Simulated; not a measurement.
System: 2H MoSe2. Method: r²SCAN (plane waves, PAW).

Numerical settings: plane-wave cutoff 560 eV, 12×12×4 k mesh (along the axes of the cell as run), Fermi–Dirac smearing 0.01 eV, no spin polarisation, scalar-relativistic PAW data made under PBE.

Computed at the level's own relaxed cell.

Q: Estimate the direct gap at Γ, equilibrium lattice constant a, equilibrium volume per atom and bulk modulus B0 that the calculation returns.

A: 
- direct gap at Γ: 2.67 eV
- equilibrium lattice constant a: 3.320 Å
- equilibrium volume per atom: 21.71 Å³/atom
- bulk modulus B0: 18.5 GPa

Measured, for comparison: lattice constant a 3.289 Å (300 K, no zero-point or thermal correction; as tabulated in arXiv:1605.07067). Computed (rounded) less measured: lattice constant a +0.9 %.

Note: for a layered or molecular solid the relaxed cell lies over 5 % above the published volume, where the minimum can be shallow; the cell comes from a level without a dispersion term, which matters for the spacing of layers, chains or molecules; the bulk modulus comes from volumes at which shape and atoms were relaxed.

Spin–orbit coupling is not included.

The program is a first-principles code.
